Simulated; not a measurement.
Q: Cu (fcc (Cu type), Fm-3m) is relaxed with DFT-r²SCAN with PAW potentials. What lattice parameters of the conventional cell result?

A: a = 3.577 Å.

Measured, for comparison: a (Å) 3.595 [static lattice; 0 K; as given in Gábor I. Csonka, John P. Perdew, Adrienn Ruzsinszky et al., Physical Review B (2009), arXiv:0903.4037] against 3.577. The calculation is for a static lattice.

The cell was relaxed with r²SCAN under the symmetry of its start. The run is not spin-polarised.

Potentials: the later of the program's two PAW sets.
